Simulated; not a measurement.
# SiPHCl (quartet): one geometry, many settings

Aim: run SiPHCl (quartet) at one geometry under a spread of methods and options, and see what each costs and gives.

Program: an electronic-structure code, Gaussian basis. Level of theory: the settings change from run to run. These are calculated values, not measurements.

26 further runs of the same task are left out: 6 for a known fault of the program, 7 that didn't finish, 13 set aside as unsound or not needed.

### 1 What is computed

The geometry is a PBE0/def2-TZVP stationary point (not a proven minimum).

4 atoms, charge 0, spin multiplicity 4.

Atoms are counted from 1 here; the program's logs count them from 0.

Bond lengths: Cl1–Si2 2.068 Å, Si2–P3 2.282 Å, P3–H4 1.429 Å. Angles: Cl1–Si2–P3 112.5°, Si2–P3–H4 96.7°.

As a file:

```xyz
4
charge 0, multiplicity 4
Cl    0.0175   -0.3727    1.7034
Si    0.0191    0.8504    0.0364
P    -0.0806   -0.3319   -1.9129
H     1.3277   -0.3878   -2.1471
```

### 2 CCSD/def2-mTZVP

Contents of in.yaml:

```yaml
crystal:
  periodic: [false, false, false]
  atoms:
    - {symbol: Cl, position_ang: [0.017539, -0.372733, 1.703409]}
    - {symbol: Si, position_ang: [0.019119, 0.850411, 0.036379]}
    - {symbol: P, position_ang: [-0.080618, -0.331858, -1.912861]}
    - {symbol: H, position_ang: [1.327734, -0.387755, -2.147109]}
basis:
  gaussian: {orbitals: def2-mTZVP}
magnetization: {spin_polarized: true, initial_magnetization: 3}
hamiltonian: {xc: {name: PBE0}}
correlation: {method: ccsd, electrons: outside_noble_gas}
scf: {omitted_lower_state_checks: [cluster_reference]}
```

Launch:

```console
$ dft run in.yaml --threads 1 --pin off --events-out ev --progress --plain --max-ram 2393MiB
```

The program printed:

```text
Functional definition: PBE0
  name "PBE0"
  cite "Adamo & Barone, J. Chem. Phys. 110, 6158 (1999) doi:10.1063/1.478522"
  cite "Perdew, Burke & Ernzerhof, Phys. Rev. Lett. 77, 3865 (1996) doi:10.1103/PhysRevLett.77.3865"
  parent pbe
  parameter a = 0.25
  parameter kappa = 0.804
  parameter beta = 0.06672455060314922
  exchange = (1 - a)*pbe_x(kappa = kappa, mu = beta*pi^2/3) + a*exact_x
  correlation = pbe_c(beta = beta)
these checks for a lower state are left out or cut short: cluster_reference
576 factors; integrals over basis functions are off by at most 8.7e-4 eV
mean field evaluation 1: about -29692.1124 eV, gradient 6.7e0 eV
mean field evaluation 2: about -29692.1582 eV, gradient 6.7e0 eV
mean field evaluation 4: about -29692.5642 eV, gradient 1.4e0 eV
mean field evaluation 8: about -29692.5851 eV, gradient 6.0e-2 eV
mean field evaluation 16: about -29692.5852 eV, gradient 1.9e-4 eV
mean field -29692.58519198 eV, -1091.1823794480 hartree, gradient 3.6e-6 eV, S^2 3.757926; 0 other end points of the search recorded, 0 dependent functions left out
15 core orbitals not correlated: weight in the atoms' cores, before any rotation towards them, 1.000 or more for the frozen orbitals, at most 0.000 for the correlated occupied ones
reference -29652.32040985 eV, -1089.7026759972 hartree; 10, 7 occupied and 44, 47 virtual orbitals, 576 factors
second order -8.00722137 eV of doubles, -0.25499953 eV of singles
cycle   1  -8.71076758 eV  change   -4.6e-1 eV  update   7.7e-2
cycle   2  -8.92482065 eV  change   -2.1e-1 eV  update   2.7e-2
cycle   3  -9.00229826 eV  change   -7.7e-2 eV  update   1.1e-2
cycle   4  -9.00497993 eV  change   -2.7e-3 eV  update   3.7e-3
cycle   5  -9.00467160 eV  change    3.1e-4 eV  update   1.6e-3
cycle   6  -9.00476870 eV  change   -9.7e-5 eV  update   7.8e-4
cycle   7  -9.00476677 eV  change    1.9e-6 eV  update   3.4e-4
cycle   8  -9.00484473 eV  change   -7.8e-5 eV  update   1.7e-4
cycle   9  -9.00485086 eV  change   -6.1e-6 eV  update   7.1e-5
cycle  10  -9.00482600 eV  change    2.5e-5 eV  update   2.9e-5
cycle  11  -9.00483415 eV  change   -8.2e-6 eV  update   1.4e-5
Total energy: -29661.32524400 eV, -1090.0335975486 hartree
Checks for a lower state left out: cluster_reference
```

It took 4.4 s on 1 thread of Arm Neoverse V2, shared host.

From the report: ⟨S²⟩ of the determinant 3.758 (pure quartet: 3.75); correlation -9.0048 eV; T1 0.012; largest double amplitude 0.03. The orbitals are Kohn-Sham ones, so correlation energy and T1 don't compare with those on Hartree-Fock orbitals.

### 3 BCCD on ROHF/cc-pVDZ

Contents of in.yaml:

```yaml
crystal:
  periodic: [false, false, false]
  atoms:
    - {symbol: Cl, position_ang: [0.017539, -0.372733, 1.703409]}
    - {symbol: Si, position_ang: [0.019119, 0.850411, 0.036379]}
    - {symbol: P, position_ang: [-0.080618, -0.331858, -1.912861]}
    - {symbol: H, position_ang: [1.327734, -0.387755, -2.147109]}
basis:
  gaussian: {orbitals: cc-pVDZ}
magnetization: {spin_polarized: false, initial_magnetization: 3}
correlation: {method: bccd, electrons: valence}
```

Launched as before.

The program printed:

```text
Functional definition: HF
  name "HF"
  cite "Fock, Z. Phys. 61, 126 (1930) doi:10.1007/BF01340294"
  parent pbe
  exchange = exact_x
  correlation = 0
617 factors; integrals over basis functions are off by at most 8.9e-4 eV
mean field evaluation 1: about -29651.3426 eV, gradient 1.2e1 eV
mean field evaluation 2: about -29651.3787 eV, gradient 1.2e1 eV
mean field evaluation 4: about -29652.5217 eV, gradient 2.0e0 eV
mean field evaluation 8: about -29652.6370 eV, gradient 4.5e-1 eV
mean field evaluation 16: about -29652.6454 eV, gradient 1.8e-6 eV
mean field evaluation 32: about -29650.1492 eV, gradient 5.2e0 eV
mean field -29652.64539616 eV, -1089.7146190241 hartree, gradient 1.8e-6 eV, S^2 3.750000; 0 other end points of the search recorded, 0 dependent functions left out
mean field evaluation 64: about -29652.7813 eV, gradient 8.4e-1 eV
15 core orbitals not correlated: weight in the atoms' cores, before any rotation towards them, 1.000 or more for the frozen orbitals, at most 0.000 for the correlated occupied ones
reference -29652.64539616 eV, -1089.7146190241 hartree; 10, 7 occupied and 34, 37 virtual orbitals, 617 factors
second order -7.93800265 eV of doubles, -0.10426975 eV of singles
cycle   1  -8.85474639 eV  change   -8.1e-1 eV  update   8.2e-2
cycle   2  -9.12829817 eV  change   -2.7e-1 eV  update   3.4e-2
cycle   3  -9.18186201 eV  change   -5.4e-2 eV  update   2.2e-2
cycle   4  -9.17709534 eV  change    4.8e-3 eV  update   1.3e-2
cycle   5  -9.17411532 eV  change    3.0e-3 eV  update   6.5e-3
cycle   6  -9.17333220 eV  change    7.8e-4 eV  update   2.9e-3
cycle   7  -9.17379663 eV  change   -4.6e-4 eV  update   1.3e-3
cycle   8  -9.17446391 eV  change   -6.7e-4 eV  update   7.1e-4
cycle   9  -9.17435046 eV  change    1.1e-4 eV  update   4.0e-4
cycle  10  -9.17430045 eV  change    5.0e-5 eV  update   2.1e-4
cycle  11  -9.17436066 eV  change   -6.0e-5 eV  update   1.0e-4
cycle  12  -9.17433729 eV  change    2.3e-5 eV  update   4.4e-5
cycle  13  -9.17433124 eV  change    6.1e-6 eV  update   2.1e-5
cycle  14  -9.17431557 eV  change    1.6e-5 eV  update   1.0e-5
Total energy: -29661.81971174 eV, -1090.0517689028 hartree
```

It took 2.9 s on 1 thread of Arm Neoverse V2, shared host.

From the report: correlation -9.1743 eV; largest double amplitude 0.03.

### 4 NEVPT2(5,7)/STO-3G

Edit in.yaml of step 3 so:

```diff
@@ -8,4 +8,6 @@
 basis:
-  gaussian: {orbitals: cc-pVDZ}
+  gaussian: {orbitals: STO-3G}
 magnetization: {spin_polarized: false, initial_magnetization: 3}
-correlation: {method: bccd, electrons: valence}
+correlation: {method: sc_nevpt2, electrons: all, active_space: {window: {electrons: 5, orbitals: 7}}}
+accuracy: high
+scf: {lower_state_search: off}
```

The command is unchanged.

The program printed:

```text
Functional definition: HF
  name "HF"
  cite "Fock, Z. Phys. 61, 126 (1930) doi:10.1007/BF01340294"
  parent pbe
  exchange = exact_x
  correlation = 0
these checks for a lower state are left out or cut short: stability, starts, cluster_reference, orbital_swaps, neighbouring_geometries, increment
508 factors; integrals over basis functions are off by at most 2.0e-8 eV
mean field evaluation 1: about -29322.8795 eV, gradient 8.6e0 eV
mean field evaluation 2: about -29322.9343 eV, gradient 8.6e0 eV
mean field evaluation 4: about -29323.7337 eV, gradient 1.1e0 eV
mean field evaluation 8: about -29323.8135 eV, gradient 5.9e-2 eV
mean field -29323.81353508 eV, -1077.6302710194 hartree, gradient 1.9e-8 eV, S^2 3.750000; 0 other end points of the search recorded, 0 dependent functions left out
reference -29323.81353508 eV, -1077.6302710194 hartree; 25, 22 occupied and 3, 6 virtual orbitals, 508 factors
state -29324.40468430 eV, -1077.6519953526 hartree
state -29324.40468430 eV, -1077.6519953526 hartree; corrected -29325.19945095 eV, -1077.6812024885 hartree
Total energy: -29325.19945095 eV, -1077.6812024885 hartree
Checks for a lower state left out: stability, starts, cluster_reference, orbital_swaps, neighbouring_geometries, increment
```

It took 0.57 s on 1 thread of Arm Neoverse V2, shared host.

From the report: 245 determinants; active occupations 1.96, 1.00, 1.00, 1.00, 0.03, 0.01, 0.00.

### 5 HF/cc-pVDZ

Edit in.yaml of step 4 so:

```diff
@@ -8,6 +8,5 @@
 basis:
-  gaussian: {orbitals: STO-3G}
+  gaussian: {orbitals: cc-pVDZ}
 magnetization: {spin_polarized: false, initial_magnetization: 3}
-correlation: {method: sc_nevpt2, electrons: all, active_space: {window: {electrons: 5, orbitals: 7}}}
-accuracy: high
-scf: {lower_state_search: off}
+hamiltonian: {xc: hf}
+output: {orbitals: {seedname: orbitals}}
```

Launched as before.

The program printed:

```text
Functional definition: HF
  name "HF"
  cite "Fock, Z. Phys. 61, 126 (1930) doi:10.1007/BF01340294"
  parent pbe
  exchange = exact_x
  correlation = 0
617 factors; integrals over basis functions are off by at most 8.9e-4 eV
mean field evaluation 1: about -29651.3426 eV, gradient 1.2e1 eV
mean field evaluation 2: about -29651.3787 eV, gradient 1.2e1 eV
mean field evaluation 4: about -29652.5217 eV, gradient 2.0e0 eV
mean field evaluation 8: about -29652.6370 eV, gradient 4.5e-1 eV
mean field evaluation 16: about -29586.6713 eV, gradient 1.3e2 eV
mean field -29652.64539616 eV, -1089.7146190241 hartree, gradient 2.0e-5 eV, S^2 3.750000; 0 other end points of the search recorded, 0 dependent functions left out
reference -29652.64539616 eV, -1089.7146190241 hartree; 25, 22 occupied and 34, 37 virtual orbitals, 617 factors
Total energy: -29652.64539616 eV, -1089.7146190241 hartree
```

Run time: 0.63 s. Hardware: 1 thread of Arm Neoverse V2, shared host.

### 6 The runs in one table

Where basis and cores are those of an earlier UCCSDT(Q)/cc-pVDZ run (-29662.1641 eV), and the state is the same kind, the miss against it is given.

```
                             level         correlated  functions  energy (eV)  from UCCSDT(Q) (meV)    time
CCSD/def2-mTZVP (on PBE0 orbitals)  outside noble gas         69  -29661.3252                         4.4 s
              BCCD on ROHF/cc-pVDZ            valence         59  -29661.8197                 344.4   2.9 s
                NEVPT2(5,7)/STO-3G                all         28  -29325.1995                        0.57 s
                        HF/cc-pVDZ                            59  -29652.6454                9518.7  0.63 s
```

### 7 Outcome

| quantity | value |
| --- | --- |
| runs | 4 |
| quickest | NEVPT2(5,7)/STO-3G, 0.57 s |
| slowest | CCSD/def2-mTZVP (on PBE0 orbitals), 4.4 s |

What this shows: Total energies in different bases, with other cores or another treatment of relativity can't be set against each other. CCSD/def2-mTZVP (on PBE0 orbitals) took 8 times as long as NEVPT2(5,7)/STO-3G; the jobs differ in more than the method. Hartree-Fock, CASSCF and CASCI lack dynamic correlation by design.
